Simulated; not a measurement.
**AlNH (quartet): one geometry, many settings at distance Al1–H3 = 1.266 Å**

Aim: run AlNH (quartet) at one geometry under a spread of methods and options, and see what each costs and gives.

Program: an electronic-structure code, Gaussian basis. Level of theory: the settings change from run to run. These are calculated values, not measurements.

13 further runs of the same task are left out: 10 that didn't finish, 3 set aside as unsound or not needed.

### Step 1. The geometry

The geometry derives from a PBE0/def2-TZVP stationary point (not a proven minimum). One bond is set to the value named and the two fragments are kept rigid.

3 atoms, charge 0, spin multiplicity 4.

Atoms are counted from 1 here; the program's logs count them from 0.

Bond lengths: Al1–N2 1.919 Å, Al1–H3 1.266 Å. Angles: N2–Al1–H3 112.5°.

### Step 2. CCSD on UHF/6-31G

The input, in.yaml:

```yaml
crystal:
  periodic: [false, false, false]
  atoms:
    - {symbol: Al, position_ang: [0.000000, -0.097387, 0.621431]}
    - {symbol: N, position_ang: [0.000000, 0.114801, -1.285737]}
    - {symbol: H, position_ang: [0.000000, 1.011653, 1.231992]}
basis:
  gaussian: {orbitals: 6-31G}
magnetization: {spin_polarized: true, initial_magnetization: 3}
correlation: {method: ccsd, electrons: outside_noble_gas}
```

Command:

```sh
$ dft run in.yaml --threads 1 --pin off --events-out ev --progress --plain --max-ram 2393MiB
```

What it wrote, shortened:

```text
Functional definition: HF
  name "HF"
  cite "Fock, Z. Phys. 61, 126 (1930) doi:10.1007/BF01340294"
  parent pbe
[...]
302 factors; integrals over basis functions are off by at most 1.6e-4 eV
[...]
mean field -8075.13233900 eV, -296.7556399371 hartree, gradient 5.4e-6 eV, S^2 3.768529; 11 other end points of the search recorded, 0 dependent functions left out
determinant -8075.13233900 eV, -296.7556399371 hartree, with singles and doubles -8077.70239853 eV, -296.8500878827 hartree
determinant -8074.02308906 eV, -296.7148757535 hartree, with singles and doubles -8076.78379253 eV, -296.8163297348 hartree
determinant -8073.68822061 eV, -296.7025695652 hartree, with singles and doubles -8076.35428562 eV, -296.8005456470 hartree
determinant -8072.81506365 eV, -296.6704816385 hartree, with singles and doubles -8075.70700252 eV, -296.7767584319 hartree
6 core orbitals not correlated: weight in the atoms' cores, before any rotation towards them, 1.000 or more for the frozen orbitals, at most 0.000 for the correlated occupied ones
reference -8075.13233900 eV, -296.7556399371 hartree; 6, 3 occupied and 12, 15 virtual orbitals, 302 factors
second order -2.04890074 eV of doubles, -0.00000000 eV of singles
cycle   1  -2.57045626 eV  change   -4.0e-4 eV  update   2.1e-3
[...]
cycle  10  -2.57188346 eV  change   -8.4e-6 eV  update   5.2e-6
Total energy: -8077.70422246 eV, -296.8501549109 hartree
```

It took 0.63 s on 1 thread of Intel Xeon 6975P-C, shared host.

From the report: ⟨S²⟩ of the determinant 3.769 (pure quartet: 3.75); correlation -2.5719 eV; T1 0.023; largest double amplitude 0.04.

### Step 3. MRCISD+Q(relaxed)(3,5)/6-31G

Changes to in.yaml since step 2:

```diff
@@ -8,3 +8,3 @@
   gaussian: {orbitals: 6-31G}
-magnetization: {spin_polarized: true, initial_magnetization: 3}
-correlation: {method: ccsd, electrons: outside_noble_gas}
+magnetization: {spin_polarized: false, initial_magnetization: 3}
+correlation: {method: fic_mrcisd_q_relaxed, electrons: outside_noble_gas, active_space: {window: {electrons: 3, orbitals: 5}, states: [{multiplicity: 4, weights: [1, 0.5]}]}}
```

The command is unchanged.

What it wrote, shortened:

```text
Functional definition: HF
  name "HF"
  cite "Fock, Z. Phys. 61, 126 (1930) doi:10.1007/BF01340294"
  parent pbe
[...]
514 factors; integrals over basis functions are off by at most 1.0e-7 eV
[...]
mean field -8075.02196171 eV, -296.7515836464 hartree, gradient 2.6e-6 eV, S^2 3.750000; 11 other end points of the search recorded, 0 dependent functions left out
reference -8075.02196171 eV, -296.7515836464 hartree; 12, 9 occupied and 12, 15 virtual orbitals, 514 factors
state -8075.02042383 eV, -296.7515271302 hartree
state -8072.52332512 eV, -296.6597604454 hartree
contracted CI cycle   1: correlation 0.00000000 eV, 0.0000000000 hartree, residual 1.23e1 eV
contracted CI cycle   2: correlation -2.41387211 eV, -0.0887081637 hartree, residual 2.51e0 eV
contracted CI cycle   3: correlation -2.55596712 eV, -0.0939300591 hartree, residual 9.56e-1 eV
[...]
contracted CI cycle  15: correlation -3.03016715 eV, -0.1113565887 hartree, residual 2.64e-3 eV
contracted CI cycle  16: correlation -3.03016737 eV, -0.1113565971 hartree, residual 1.13e-3 eV
contracted CI cycle  17: correlation -3.03016742 eV, -0.1113565989 hartree, residual 6.24e-4 eV
contracted CI cycle  18: correlation -3.03016744 eV, -0.1113565996 hartree, residual 4.69e-4 eV
contracted CI cycle  19: correlation -3.03016746 eV, -0.1113566001 hartree, residual 4.23e-4 eV
contracted CI cycle  20: correlation -3.03016747 eV, -0.1113566004 hartree, residual 3.14e-4 eV
contracted CI cycle  21: correlation -3.03016747 eV, -0.1113566006 hartree, residual 1.65e-4 eV
contracted CI cycle  22: correlation -3.03016747 eV, -0.1113566006 hartree, residual 9.38e-5 eV
contracted CI cycle  23: correlation -3.03016747 eV, -0.1113566006 hartree, residual 4.71e-5 eV
state -8072.52332512 eV, -296.6597604454 hartree; corrected -8076.26494329 eV, -296.7972623768 hartree
Total energy: -8077.25567723 eV, -296.8336711778 hartree
```

Run time: 1.2 s. Hardware: 1 thread of Intel Xeon 6975P-C, shared host.

From the report: 6 determinants; active occupations (of the averaged states) 1.00, 1.00, 0.67, 0.33, 0.00.

### Step 4. BCCD(T) on UHF/6-31G

The input, in.yaml:

```yaml
crystal:
  periodic: [false, false, false]
  atoms:
    - {symbol: Al, position_ang: [0.000000, -0.097387, 0.621431]}
    - {symbol: N, position_ang: [0.000000, 0.114801, -1.285737]}
    - {symbol: H, position_ang: [0.000000, 1.011653, 1.231992]}
basis:
  gaussian: {orbitals: 6-31G}
magnetization: {spin_polarized: true, initial_magnetization: 3}
correlation: {method: bccd_t, electrons: all}
accuracy: high
```

Launched as before.

What it wrote, shortened:

```text
Functional definition: HF
  name "HF"
  cite "Fock, Z. Phys. 61, 126 (1930) doi:10.1007/BF01340294"
  parent pbe
[...]
546 factors; integrals over basis functions are off by at most 2.7e-9 eV
[...]
mean field -8075.13256611 eV, -296.7556482831 hartree, gradient 1.7e-8 eV, S^2 3.768529; 11 other end points of the search recorded, 0 dependent functions left out
determinant -8075.13256611 eV, -296.7556482831 hartree, with singles and doubles -8077.81374242 eV, -296.8541796952 hartree
determinant -8074.02332628 eV, -296.7148844712 hartree, with singles and doubles -8076.89585837 eV, -296.8204480785 hartree
determinant -8073.68846137 eV, -296.7025784127 hartree, with singles and doubles -8076.46742376 eV, -296.8047033970 hartree
determinant -8072.81528936 eV, -296.6704899332 hartree, with singles and doubles -8075.81636529 eV, -296.7807774394 hartree
reference -8075.13256611 eV, -296.7556482831 hartree; 12, 9 occupied and 12, 15 virtual orbitals, 546 factors
second order -2.16522929 eV of doubles, -0.00000000 eV of singles
cycle   1  -2.67337734 eV  change    7.8e-3 eV  update   7.6e-3
[...]
cycle  27  -2.67122711 eV  change   5.6e-10 eV  update   1.4e-9
perturbative correction -0.05829275 eV, -0.0021422190 hartree
Total energy: -8077.86208597 eV, -296.8559562877 hartree
```

Wall time 2 s (1 thread of Intel Xeon 6975P-C, shared host).

From the report: ⟨S²⟩ of the determinant 3.769 (pure quartet: 3.75); correlation -2.7295 eV; largest double amplitude 0.04.

### Step 5. MRCISD+Q(3,6)/6-31G

The input, in.yaml:

```yaml
crystal:
  periodic: [false, false, false]
  atoms:
    - {symbol: Al, position_ang: [0.000000, -0.097387, 0.621431]}
    - {symbol: N, position_ang: [0.000000, 0.114801, -1.285737]}
    - {symbol: H, position_ang: [0.000000, 1.011653, 1.231992]}
basis:
  gaussian: {orbitals: 6-31G, fitting: {mean_field: def2-universal-jkfit}}
magnetization: {spin_polarized: false, initial_magnetization: 3}
hamiltonian: {pseudopotentials: {relativity: scalar}}
correlation: {method: fic_mrcisd_q, electrons: all, active_space: {window: {electrons: 3, orbitals: 6}, states: [{multiplicity: 4, weights: [1, 1]}], root: 1}}
scf: {lower_state_search: off}
```

The command is unchanged.

What it wrote, shortened:

```text
Functional definition: HF
  name "HF"
  cite "Fock, Z. Phys. 61, 126 (1930) doi:10.1007/BF01340294"
  parent pbe
[...]
223 factors; integrals over basis functions are off by at most 4.2e-2 eV
[...]
mean field -8086.56529348 eV, -297.1757932647 hartree, gradient 1.7e-6 eV, S^2 3.750000; 0 other end points of the search recorded, 0 dependent functions left out
reference -8086.56529348 eV, -297.1757932647 hartree; 12, 9 occupied and 12, 15 virtual orbitals, 223 factors
state -8086.64858176 eV, -297.1788540523 hartree
state -8084.22374112 eV, -297.0897428024 hartree
contracted CI cycle   1: correlation 0.00000000 eV, 0.0000000000 hartree, residual 1.33e1 eV
contracted CI cycle   2: correlation -2.43796792 eV, -0.0895936686 hartree, residual 2.56e0 eV
contracted CI cycle   3: correlation -2.57429417 eV, -0.0946035658 hartree, residual 7.89e-1 eV
[...]
contracted CI cycle  15: correlation -2.98653750 eV, -0.1097532286 hartree, residual 1.45e-3 eV
contracted CI cycle  16: correlation -2.98653755 eV, -0.1097532306 hartree, residual 7.29e-4 eV
contracted CI cycle  17: correlation -2.98653757 eV, -0.1097532313 hartree, residual 4.92e-4 eV
contracted CI cycle  18: correlation -2.98653758 eV, -0.1097532316 hartree, residual 3.58e-4 eV
contracted CI cycle  19: correlation -2.98653758 eV, -0.1097532318 hartree, residual 3.04e-4 eV
contracted CI cycle  20: correlation -2.98653758 eV, -0.1097532319 hartree, residual 1.84e-4 eV
contracted CI cycle  21: correlation -2.98653759 eV, -0.1097532319 hartree, residual 8.69e-5 eV
contracted CI cycle  22: correlation -2.98653759 eV, -0.1097532319 hartree, residual 4.20e-5 eV
state -8084.22374112 eV, -297.0897428024 hartree; corrected -8087.87166929 eV, -297.2238016901 hartree
Total energy: -8087.87166929 eV, -297.2238016901 hartree
Relativity: scalar
Checks for a lower state left out: stability, starts, cluster_reference, orbital_swaps, neighbouring_geometries, increment
```

Run time: 1.2 s. Hardware: 1 thread of Intel Xeon 6975P-C, shared host.

From the report: 10 determinants; active occupations (of the averaged states) 1.00, 1.00, 0.50, 0.50, 0.00, 0.00.

### Step 6. BCCD(T)/aug-cc-pVDZ

The input, in.yaml:

```yaml
crystal:
  periodic: [false, false, false]
  atoms:
    - {symbol: Al, position_ang: [0.000000, -0.097387, 0.621431]}
    - {symbol: N, position_ang: [0.000000, 0.114801, -1.285737]}
    - {symbol: H, position_ang: [0.000000, 1.011653, 1.231992]}
basis:
  gaussian: {orbitals: aug-cc-pVDZ}
magnetization: {spin_polarized: true, initial_magnetization: 3}
hamiltonian: {xc: {name: PBE0}}
correlation: {method: bccd_t, electrons: valence}
output: {forces: true}
```

Same command.

What it wrote, shortened:

```text
Functional definition: PBE0
  name "PBE0"
  cite "Adamo & Barone, J. Chem. Phys. 110, 6158 (1999) doi:10.1063/1.478522"
  cite "Perdew, Burke & Ernzerhof, Phys. Rev. Lett. 77, 3865 (1996) doi:10.1103/PhysRevLett.77.3865"
  parent pbe
[...]
586 factors; integrals over basis functions are off by at most 5.2e-4 eV
[...]
mean field -8092.62088495 eV, -297.3983321463 hartree, gradient 3.5e-6 eV, S^2 3.756912; 4 other end points of the search recorded, 0 dependent functions left out
6 core orbitals not correlated: weight in the atoms' cores, before any rotation towards them, 1.000 or more for the frozen orbitals, at most 0.000 for the correlated occupied ones
reference -8076.59983522 eV, -296.8095694285 hartree; 6, 3 occupied and 47, 50 virtual orbitals, 586 factors
second order -4.26896369 eV of doubles, -0.16214256 eV of singles
cycle   1  -4.87414621 eV  change   -4.5e-1 eV  update   6.3e-2
[...]
cycle  19  -5.08411629 eV  change   -7.6e-8 eV  update   3.6e-7
perturbative correction -0.13477841 eV, -0.0049530152 hartree
[...]
Total energy: -8081.81872992 eV, -297.0013602711 hartree
Atom 0 at     0.000000    -0.097387     0.621431 Å, force    -0.000000    -7.628782    -3.379642 eV/Å
Atom 1 at     0.000000     0.114801    -1.285737 Å, force    -0.000000     0.050837    -0.871591 eV/Å
Atom 2 at     0.000000     1.011653     1.231992 Å, force     0.000000     7.577945     4.251233 eV/Å
Dipole moment:    -0.000000    -0.041922     0.378567 e Å
```

It took 9 s on 1 thread of Intel Xeon 6975P-C, shared host; peak memory 0.36 GiB.

From the report: ⟨S²⟩ of the determinant 3.757 (pure quartet: 3.75); correlation -5.2189 eV; largest double amplitude 0.02.

### Step 7. The runs in one table

Where basis and cores are those of an earlier FCI/6-31G run (-8077.7680 eV), and the state is the same kind, the miss against it is given.

| level | correlated | functions | energy (eV) | from FCI (meV) | time |
| --- | --- | --- | --- | --- | --- |
| CCSD on UHF/6-31G | outside noble gas | 24 | -8077.7042 | 63.8 | 0.63 s |
| MRCISD+Q(relaxed)(3,5)/6-31G (mean of several states) | outside noble gas | 24 | -8077.2557 |  | 1.2 s |
| BCCD(T) on UHF/6-31G | all | 24 | -8077.8621 |  | 2 s |
| MRCISD+Q(3,6)/6-31G (excited root 1 of an average, relativity set) | all | 24 | -8087.8717 |  | 1.2 s |
| BCCD(T)/aug-cc-pVDZ (on PBE0 orbitals) | valence | 59 | -8081.8187 |  | 9 s |

### Step 8. What came out

```
quantity                                        value
    runs                                            5
quickest                    CCSD on UHF/6-31G, 0.63 s
 slowest  BCCD(T)/aug-cc-pVDZ (on PBE0 orbitals), 9 s
```

Total energies in different bases, with other cores or another treatment of relativity can't be set against each other. BCCD(T)/aug-cc-pVDZ (on PBE0 orbitals) took 14 times as long as CCSD on UHF/6-31G; the jobs differ in more than the method.
